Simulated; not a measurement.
# Si2O (triplet): PBE, r2SCAN, PBE0, B3LYP, wB97M-V over vertical spin and charge gaps, cc-pVTZ, part 2 of 3

Gaussian basis; cc-pVTZ, all electrons in the functionals.

## 14. PBE0, charge 0, quintet

The input, in.yaml:

```yaml
crystal:
  periodic: [false, false, false]
  atoms:
    - {symbol: Si, position_ang: [0.000000, 0.000000, 1.638100]}
    - {symbol: O, position_ang: [0.000000, 0.000000, 0.000000]}
    - {symbol: Si, position_ang: [0.000000, 0.000000, -1.638100]}
basis:
  gaussian: {orbitals: cc-pVTZ}
magnetization: {spin_polarized: true, initial_magnetization: 4}
hamiltonian: {xc: {name: PBE0}}
output: {forces: true, orbitals: {seedname: orbitals}}
```

The run is started by

```sh
$ dft run in.yaml --threads 2 --pin off --events-out ev --progress --plain --max-ram 15360MiB --backend cuda --devices 0, --max-vram 18GiB
```

Log, cut to the lines that bear on the results:

```text
Functional definition: PBE0
  name "PBE0"
  cite "Adamo & Barone, J. Chem. Phys. 110, 6158 (1999) doi:10.1063/1.478522"
  cite "Perdew, Burke & Ernzerhof, Phys. Rev. Lett. 77, 3865 (1996) doi:10.1103/PhysRevLett.77.3865"
  parent pbe
[...]
735 factors; their error is unknown
[...]
mean field -17789.25241325 eV, -653.7429681985 hartree, gradient 4.9e-5 eV, S^2 6.007552; 2 other end points of the search recorded, 0 dependent functions left out
[...]
WARN: the results are in doubt because the forces break the atoms' symmetry
Total energy: -17789.25243735 eV, -653.7429690842 hartree
Atom 0 at     0.000000     0.000000     1.638100 Å, force     0.000000     0.000000     0.579994 eV/Å
Atom 1 at     0.000000     0.000000     0.000000 Å, force    -0.000000    -0.000000    -0.214008 eV/Å
Atom 2 at     0.000000     0.000000    -1.638100 Å, force     0.000000    -0.000000    -0.365986 eV/Å
Dipole moment:     0.000000     0.000000     0.075021 e Å
In doubt: the forces break the atoms' symmetry
```

Wall time 2.1 s (1 × H100 (card shared with other runs) with 2 threads of AMD EPYC 7R13, shared host); peak host memory 0.8 GiB.

From the report: ⟨S²⟩ of the determinant 6.008 (pure quintet: 6.00). Mind the lines of doubt at the end of the log.

From charge 0, triplet: +3.665 eV.

The fields below are evaluated on a grid from the run's orbitals.

Frontier orbitals at PBE0/cc-pVTZ (alpha spin), with the share of their density that lies nearest to each atom:

```
orbital  energy (eV)                      lies on
 HOMO-1        -5.50    Si1 82 %; O2 9 %; Si3 9 %
   HOMO        -4.44  Si3 67 %; Si1 18 %; O2 15 %
   LUMO        -2.49   Si3 79 %; O2 15 %; Si1 6 %
```

ELF in a plane through or near 3 of the atoms.

Ten even steps from ' ' (0.00) to '@' (0.87):
```
                                    ........            
                                  ..--====--::..        
            ......                --++####**==::        
        ..::------::..            ==##%%@@%%**==..      
        ::--==++==--..........  ..==##@@@@%%##==..      
      ..==**####**==--::--==--::::++%%@@@@@@##++..      
    ..--##%%@@%%**==--==**##**++--==**%%@@@@##++..      
    ..==%%@@%%--..  ..**%%@@@@%%**::....--****==..      
    ::++@@@@==::****..%%@@%%%%@@%%..++**..::--::        
    ::**@@%%--**%%@@==%%%%--==%%%%==%%@@**..::::        
    ::**@@%%--**%%@@==%%%%--==##%%++%%@@##  ::::        
    ::++@@@@==::####..%%@@%%%%@@%%..**##..::--::        
    ..==%%@@##--......**%%@@@@%%**::..::--****==..      
    ..--##%%@@%%++==--==**##**++--==**##@@@@##++..      
      ..==**####**==--::--==--::::++%%@@@@@@##++..      
        ::--==++==--..........  ..==##@@@@%%##==..      
        ..::------::..            ==##%%@@%%**==..      
            ......                --++####**==::        
                                  ..--====--::..        
                                    ........            
```
The map spans 8.5 Å across and 5.2 Å up, centred on the molecule. Atoms in the plane (x, y in Å): Si1 (1.6, 0.0), O2 (0.0, 0.0), Si3 (-1.6, 0.0).

On the surface of density 0.002 e/bohr³ the electrostatic potential runs from -0.48 V near Si3 to 1.83 V near Si1.

The spin density lies nearest to Si1 64 %; Si3 27 %; O2 9 %.

## 15. PBE0, charge 1, doublet

in.yaml: that of step 14 with these lines changed.

```diff
@@ -8,4 +8,5 @@
   gaussian: {orbitals: cc-pVTZ}
-magnetization: {spin_polarized: true, initial_magnetization: 4}
+total_charge: 1
+magnetization: {spin_polarized: true, initial_magnetization: 1}
 hamiltonian: {xc: {name: PBE0}}
-output: {forces: true, orbitals: {seedname: orbitals}}
+output: {orbitals: {seedname: orbitals}}
```

The command is unchanged.

Log, cut to the lines that bear on the results:

```text
Functional definition: PBE0
  name "PBE0"
  cite "Adamo & Barone, J. Chem. Phys. 110, 6158 (1999) doi:10.1063/1.478522"
  cite "Perdew, Burke & Ernzerhof, Phys. Rev. Lett. 77, 3865 (1996) doi:10.1103/PhysRevLett.77.3865"
  parent pbe
[...]
735 factors; their error is unknown
[...]
mean field -17786.34430598 eV, -653.6360972274 hartree, gradient 1.2e-5 eV, S^2 0.762459; 2 other end points of the search recorded, 0 dependent functions left out
reference -17786.34432977 eV, -653.6360981018 hartree; 18, 17 occupied and 80, 81 virtual orbitals, 735 factors
Total energy: -17786.34432977 eV, -653.6360981018 hartree
```

Run time: 2.1 s. Hardware: 1 × H100 (card shared with other runs) with 2 threads of AMD EPYC 7R13, shared host; peak host memory 0.78 GiB.

From the report: ⟨S²⟩ of the determinant 0.762 (pure doublet: 0.75).

From charge 0, triplet: +6.573 eV.

## 16. PBE0, charge 1, quartet

in.yaml: that of step 15 with these lines changed.

```diff
@@ -9,3 +9,3 @@
 total_charge: 1
-magnetization: {spin_polarized: true, initial_magnetization: 1}
+magnetization: {spin_polarized: true, initial_magnetization: 3}
 hamiltonian: {xc: {name: PBE0}}
```

Launched as before.

Log, cut to the lines that bear on the results:

```text
Functional definition: PBE0
  name "PBE0"
  cite "Adamo & Barone, J. Chem. Phys. 110, 6158 (1999) doi:10.1063/1.478522"
  cite "Perdew, Burke & Ernzerhof, Phys. Rev. Lett. 77, 3865 (1996) doi:10.1103/PhysRevLett.77.3865"
  parent pbe
[...]
735 factors; their error is unknown
[...]
mean field -17782.86406988 eV, -653.5082009100 hartree, gradient 6.9e-6 eV, S^2 3.758746; 3 other end points of the search recorded, 0 dependent functions left out
reference -17782.86409437 eV, -653.5082018097 hartree; 19, 16 occupied and 79, 82 virtual orbitals, 735 factors
Total energy: -17782.86409437 eV, -653.5082018097 hartree
```

Wall time 1.8 s (1 × H100 (card shared with other runs) with 2 threads of AMD EPYC 7R13, shared host); peak host memory 0.79 GiB.

From the report: ⟨S²⟩ of the determinant 3.759 (pure quartet: 3.75).

From charge 0, triplet: +10.053 eV.

## 17. B3LYP, charge 0, triplet

in.yaml: that of step 16 with these lines changed.

```diff
@@ -8,5 +8,3 @@
   gaussian: {orbitals: cc-pVTZ}
-total_charge: 1
-magnetization: {spin_polarized: true, initial_magnetization: 3}
-hamiltonian: {xc: {name: PBE0}}
-output: {orbitals: {seedname: orbitals}}
+magnetization: {spin_polarized: true, initial_magnetization: 2}
+hamiltonian: {xc: {name: B3LYP}}
```

The command is unchanged.

Log, cut to the lines that bear on the results:

```text
Functional definition: B3LYP
  name "B3LYP"
  cite "Stephens, Devlin, Chabalowski & Frisch, J. Phys. Chem. 98, 11623 (1994) doi:10.1021/j100096a001"
  cite "Becke, Phys. Rev. A 38, 3098 (1988) doi:10.1103/PhysRevA.38.3098"
  cite "Lee, Yang & Parr, Phys. Rev. B 37, 785 (1988) doi:10.1103/PhysRevB.37.785"
  cite "Vosko, Wilk & Nusair, Can. J. Phys. 58, 1200 (1980) doi:10.1139/p80-159"
[...]
735 factors; their error is unknown
[...]
mean field -17802.92749234 eV, -654.2455180859 hartree, gradient 4.1e-6 eV, S^2 2.015079; 3 other end points of the search recorded, 0 dependent functions left out
reference -17802.92767204 eV, -654.2455246898 hartree; 19, 17 occupied and 79, 81 virtual orbitals, 735 factors
Total energy: -17802.92767204 eV, -654.2455246898 hartree
```

Wall time 2.2 s (1 × H100 (card shared with other runs) with 2 threads of AMD EPYC 7R13, shared host); peak host memory 0.79 GiB.

From the report: ⟨S²⟩ of the determinant 2.015 (pure triplet: 2.00).

## 18. B3LYP, charge 0, singlet

in.yaml: that of step 17 with these lines changed.

```diff
@@ -8,3 +8,3 @@
   gaussian: {orbitals: cc-pVTZ}
-magnetization: {spin_polarized: true, initial_magnetization: 2}
+magnetization: {spin_polarized: true, initial_magnetization: 0}
 hamiltonian: {xc: {name: B3LYP}}
```

The run is started by

```sh
$ dft run in.yaml --threads 1 --pin off --events-out ev --progress --plain --max-ram 2560MiB --backend cpu
```

Log, cut to the lines that bear on the results:

```text
Functional definition: B3LYP
  name "B3LYP"
  cite "Stephens, Devlin, Chabalowski & Frisch, J. Phys. Chem. 98, 11623 (1994) doi:10.1021/j100096a001"
  cite "Becke, Phys. Rev. A 38, 3098 (1988) doi:10.1103/PhysRevA.38.3098"
  cite "Lee, Yang & Parr, Phys. Rev. B 37, 785 (1988) doi:10.1103/PhysRevB.37.785"
  cite "Vosko, Wilk & Nusair, Can. J. Phys. 58, 1200 (1980) doi:10.1139/p80-159"
[...]
735 factors; their error is unknown
[...]
mean field -17802.79742316 eV, -654.2407381318 hartree, gradient 1.4e-5 eV, S^2 1.012797; 16 other end points of the search recorded, 0 dependent functions left out
reference -17802.79760838 eV, -654.2407449384 hartree; 18, 18 occupied and 80, 80 virtual orbitals, 735 factors
Total energy: -17802.79760838 eV, -654.2407449384 hartree
```

Wall time 25 s (1 thread of AMD EPYC 7R13, shared host); peak memory 0.29 GiB.

From the report: ⟨S²⟩ of the determinant 1.013 (pure singlet: 0.00). The determinant is far from a pure spin state, so its energy mixes those of several spin states (harmless only where they are near-degenerate, as at dissociation).

From charge 0, triplet: +0.130 eV.

## 19. B3LYP, charge 0, quintet

in.yaml: that of step 18 with these lines changed.

```diff
@@ -8,3 +8,3 @@
   gaussian: {orbitals: cc-pVTZ}
-magnetization: {spin_polarized: true, initial_magnetization: 0}
+magnetization: {spin_polarized: true, initial_magnetization: 4}
 hamiltonian: {xc: {name: B3LYP}}
```

The run is started by

```sh
$ dft run in.yaml --threads 2 --pin off --events-out ev --progress --plain --max-ram 15360MiB --backend cuda --devices 0, --max-vram 18GiB
```

Log, cut to the lines that bear on the results:

```text
Functional definition: B3LYP
  name "B3LYP"
  cite "Stephens, Devlin, Chabalowski & Frisch, J. Phys. Chem. 98, 11623 (1994) doi:10.1021/j100096a001"
  cite "Becke, Phys. Rev. A 38, 3098 (1988) doi:10.1103/PhysRevA.38.3098"
  cite "Lee, Yang & Parr, Phys. Rev. B 37, 785 (1988) doi:10.1103/PhysRevB.37.785"
  cite "Vosko, Wilk & Nusair, Can. J. Phys. 58, 1200 (1980) doi:10.1139/p80-159"
[...]
735 factors; their error is unknown
[...]
mean field -17798.91532285 eV, -654.0980735767 hartree, gradient 1.8e-5 eV, S^2 6.005874; 5 other end points of the search recorded, 0 dependent functions left out
reference -17798.91552011 eV, -654.0980808260 hartree; 20, 16 occupied and 78, 82 virtual orbitals, 735 factors
Total energy: -17798.91552011 eV, -654.0980808260 hartree
```

Run time: 2.5 s. Hardware: 1 × H100 (card shared with other runs) with 2 threads of AMD EPYC 7R13, shared host; peak host memory 0.79 GiB.

From the report: ⟨S²⟩ of the determinant 6.006 (pure quintet: 6.00).

From charge 0, triplet: +4.012 eV.

## 20. B3LYP, charge 1, doublet

in.yaml: that of step 19 with these lines changed.

```diff
@@ -8,3 +8,4 @@
   gaussian: {orbitals: cc-pVTZ}
-magnetization: {spin_polarized: true, initial_magnetization: 4}
+total_charge: 1
+magnetization: {spin_polarized: true, initial_magnetization: 1}
 hamiltonian: {xc: {name: B3LYP}}
```

Launched as before.

Log, cut to the lines that bear on the results:

```text
Functional definition: B3LYP
  name "B3LYP"
  cite "Stephens, Devlin, Chabalowski & Frisch, J. Phys. Chem. 98, 11623 (1994) doi:10.1021/j100096a001"
  cite "Becke, Phys. Rev. A 38, 3098 (1988) doi:10.1103/PhysRevA.38.3098"
  cite "Lee, Yang & Parr, Phys. Rev. B 37, 785 (1988) doi:10.1103/PhysRevB.37.785"
  cite "Vosko, Wilk & Nusair, Can. J. Phys. 58, 1200 (1980) doi:10.1139/p80-159"
[...]
735 factors; their error is unknown
[...]
mean field -17796.42895108 eV, -654.0067010993 hartree, gradient 5.2e-5 eV, S^2 0.758088; 3 other end points of the search recorded, 0 dependent functions left out
reference -17796.42914618 eV, -654.0067082693 hartree; 18, 17 occupied and 80, 81 virtual orbitals, 735 factors
Total energy: -17796.42914618 eV, -654.0067082693 hartree
```

It took 3 s on 1 × H100 (card shared with other runs) with 2 threads of AMD EPYC 7R13, shared host; peak host memory 0.78 GiB.

From the report: ⟨S²⟩ of the determinant 0.758 (pure doublet: 0.75).

From charge 0, triplet: +6.499 eV.

## 21. B3LYP, charge 1, quartet

in.yaml: that of step 20 with these lines changed.

```diff
@@ -9,3 +9,3 @@
 total_charge: 1
-magnetization: {spin_polarized: true, initial_magnetization: 1}
+magnetization: {spin_polarized: true, initial_magnetization: 3}
 hamiltonian: {xc: {name: B3LYP}}
```

The command is unchanged.

Log, cut to the lines that bear on the results:

```text
Functional definition: B3LYP
  name "B3LYP"
  cite "Stephens, Devlin, Chabalowski & Frisch, J. Phys. Chem. 98, 11623 (1994) doi:10.1021/j100096a001"
  cite "Becke, Phys. Rev. A 38, 3098 (1988) doi:10.1103/PhysRevA.38.3098"
  cite "Lee, Yang & Parr, Phys. Rev. B 37, 785 (1988) doi:10.1103/PhysRevB.37.785"
  cite "Vosko, Wilk & Nusair, Can. J. Phys. 58, 1200 (1980) doi:10.1139/p80-159"
[...]
735 factors; their error is unknown
[...]
mean field -17792.64338277 eV, -653.8675840301 hartree, gradient 2.5e-5 eV, S^2 3.756436; 5 other end points of the search recorded, 0 dependent functions left out
reference -17792.64357967 eV, -653.8675912660 hartree; 19, 16 occupied and 79, 82 virtual orbitals, 735 factors
Total energy: -17792.64357967 eV, -653.8675912660 hartree
```

Wall time 2.2 s (1 × H100 (card shared with other runs) with 2 threads of AMD EPYC 7R13, shared host); peak host memory 0.8 GiB.

From the report: ⟨S²⟩ of the determinant 3.756 (pure quartet: 3.75).

From charge 0, triplet: +10.284 eV.

## 22. wB97M-V, charge 0, triplet

in.yaml: that of step 21 with these lines changed.

```diff
@@ -8,4 +8,4 @@
   gaussian: {orbitals: cc-pVTZ}
-total_charge: 1
-magnetization: {spin_polarized: true, initial_magnetization: 3}
-hamiltonian: {xc: {name: B3LYP}}
+magnetization: {spin_polarized: true, initial_magnetization: 2}
+hamiltonian: {xc: {name: wB97M-V}}
+output: {forces: true, orbitals: {seedname: orbitals}}
```

Launched as before.

Log:

```text
Functional definition: wB97M-V
  name "wB97M-V"
  cite "Mardirossian & Head-Gordon, J. Chem. Phys. 144, 214110 (2016) doi:10.1063/1.4952647"
  cite "Becke, J. Chem. Phys. 107, 8554 (1997) doi:10.1063/1.475007"
  cite "Vydrov & Van Voorhis, J. Chem. Phys. 133, 244103 (2010) doi:10.1063/1.3521275"
  # Of w^i u^j: cxij and so on, Table III.
  parameter omega = 0.3/bohr
  parameter cx = 0.15
  parameter cx01 = 1.007
  parameter cx10 = 0.259
  parameter css00 = 0.443
  parameter css04 = -1.437
  parameter css10 = -4.535
  parameter css20 = -3.390
  parameter css43 = 4.278
  parameter cos00 = 1.000
  parameter cos10 = 1.358
  parameter cos20 = 2.924
  parameter cos21 = -8.812
  parameter cos60 = -1.390
  parameter cos61 = 9.142
  parameter b = 6.0
  parameter c = 0.01
  gx(w, u) = 1 - cx + cx01*u + cx10*w
  gss(w, u) = css00 + css04*u^4 + css10*w + css20*w^2 + css43*w^4*u^3
  gos(w, u) = cos00 + cos10*w + (cos20 + cos21*u)*w^2 + (cos60 + cos61*u)*w^6
  exchange = spin_sum(e_x_unif_sr(omega)*gx(b97_w, b97_u_x)) + cx*exact_x_sr(omega) + exact_x_lr(omega)
  correlation = spin_sum(e_c_pw_mod_same_spin*gss(b97_w, b97_u_same))
      + integral(e_c_pw_mod_opposite_spin*gos(b97_w_opposite, b97_u_opposite)) + vv10(b, c)
735 factors; their error is unknown
131 factors; integrals over basis functions are off by at most 1.3e-4 eV
mean field evaluation 1: about -17796.3921 eV, gradient 3.3e1 eV
mean field evaluation 2: about -17791.3897 eV, gradient 5.0e1 eV
mean field evaluation 4: about -17800.0907 eV, gradient 6.2e-1 eV
mean field evaluation 8: about -17800.1212 eV, gradient 2.2e-2 eV
mean field evaluation 16: about -17800.1723 eV, gradient 5.5e-1 eV
mean field evaluation 32: about -17796.3921 eV, gradient 3.3e1 eV
mean field -17800.25908205 eV, -654.1474558164 hartree, gradient 3.0e-5 eV, S^2 2.006747; 6 other end points of the search recorded, 0 dependent functions left out
the calculation of the forces begins
reference -17800.25911313 eV, -654.1474569584 hartree; 19, 17 occupied and 79, 81 virtual orbitals, 735 factors
Total energy: -17800.25911313 eV, -654.1474569584 hartree
Atom 0 at     0.000000     0.000000     1.638100 Å, force     0.000000     0.000000     0.462969 eV/Å
Atom 1 at     0.000000     0.000000     0.000000 Å, force    -0.000000    -0.000000     0.000001 eV/Å
Atom 2 at     0.000000     0.000000    -1.638100 Å, force     0.000000     0.000000    -0.462970 eV/Å
Dipole moment:    -0.000000     0.000000     0.000000 e Å
```

Wall time 3.9 s (1 × H100 (card shared with other runs) with 2 threads of AMD EPYC 7R13, shared host); peak host memory 0.85 GiB.

From the report: ⟨S²⟩ of the determinant 2.007 (pure triplet: 2.00).

## 23. wB97M-V, charge 0, singlet

in.yaml: that of step 22 with these lines changed.

```diff
@@ -8,3 +8,3 @@
   gaussian: {orbitals: cc-pVTZ}
-magnetization: {spin_polarized: true, initial_magnetization: 2}
+magnetization: {spin_polarized: true, initial_magnetization: 0}
 hamiltonian: {xc: {name: wB97M-V}}
```

The run is started by

```sh
$ dft run in.yaml --threads 1 --pin off --events-out ev --progress --plain --max-ram 2560MiB --backend cpu
```

Log:

```text
Functional definition: wB97M-V
  name "wB97M-V"
  cite "Mardirossian & Head-Gordon, J. Chem. Phys. 144, 214110 (2016) doi:10.1063/1.4952647"
  cite "Becke, J. Chem. Phys. 107, 8554 (1997) doi:10.1063/1.475007"
  cite "Vydrov & Van Voorhis, J. Chem. Phys. 133, 244103 (2010) doi:10.1063/1.3521275"
  # Of w^i u^j: cxij and so on, Table III.
  parameter omega = 0.3/bohr
  parameter cx = 0.15
  parameter cx01 = 1.007
  parameter cx10 = 0.259
  parameter css00 = 0.443
  parameter css04 = -1.437
  parameter css10 = -4.535
  parameter css20 = -3.390
  parameter css43 = 4.278
  parameter cos00 = 1.000
  parameter cos10 = 1.358
  parameter cos20 = 2.924
  parameter cos21 = -8.812
  parameter cos60 = -1.390
  parameter cos61 = 9.142
  parameter b = 6.0
  parameter c = 0.01
  gx(w, u) = 1 - cx + cx01*u + cx10*w
  gss(w, u) = css00 + css04*u^4 + css10*w + css20*w^2 + css43*w^4*u^3
  gos(w, u) = cos00 + cos10*w + (cos20 + cos21*u)*w^2 + (cos60 + cos61*u)*w^6
  exchange = spin_sum(e_x_unif_sr(omega)*gx(b97_w, b97_u_x)) + cx*exact_x_sr(omega) + exact_x_lr(omega)
  correlation = spin_sum(e_c_pw_mod_same_spin*gss(b97_w, b97_u_same))
      + integral(e_c_pw_mod_opposite_spin*gos(b97_w_opposite, b97_u_opposite)) + vv10(b, c)
735 factors; their error is unknown
131 factors; integrals over basis functions are off by at most 1.3e-4 eV
mean field evaluation 1: about -17795.8510 eV, gradient 3.3e1 eV
mean field evaluation 2: about -17790.7772 eV, gradient 5.1e1 eV
mean field evaluation 4: about -17799.5163 eV, gradient 3.3e-1 eV
mean field evaluation 8: about -17799.5396 eV, gradient 3.5e-3 eV
mean field evaluation 16: about -17799.6752 eV, gradient 9.1e-1 eV
mean field evaluation 32: about -17800.1883 eV, gradient 3.8e-5 eV
mean field evaluation 64: about -17800.0923 eV, gradient 2.2e-1 eV
mean field -17800.18825687 eV, -654.1448530389 hartree, gradient 9.0e-6 eV, S^2 1.003271; 7 other end points of the search recorded, 0 dependent functions left out
the calculation of the forces begins
reference -17800.18828823 eV, -654.1448541914 hartree; 18, 18 occupied and 80, 80 virtual orbitals, 735 factors
Total energy: -17800.18828823 eV, -654.1448541914 hartree
Atom 0 at     0.000000     0.000000     1.638100 Å, force    -0.000000    -0.000000     0.547298 eV/Å
Atom 1 at     0.000000     0.000000     0.000000 Å, force    -0.000000    -0.000000     0.000000 eV/Å
Atom 2 at     0.000000     0.000000    -1.638100 Å, force    -0.000000     0.000000    -0.547298 eV/Å
Dipole moment:     0.000000     0.000000    -0.000000 e Å
```

Run time: 49 s. Hardware: 1 thread of AMD EPYC 7R13, shared host; peak memory 0.4 GiB.

From the report: ⟨S²⟩ of the determinant 1.003 (pure singlet: 0.00). The determinant is far from a pure spin state, so its energy mixes those of several spin states (harmless only where they are near-degenerate, as at dissociation).

From charge 0, triplet: +0.071 eV.

(Continued in part 3 of 3.)
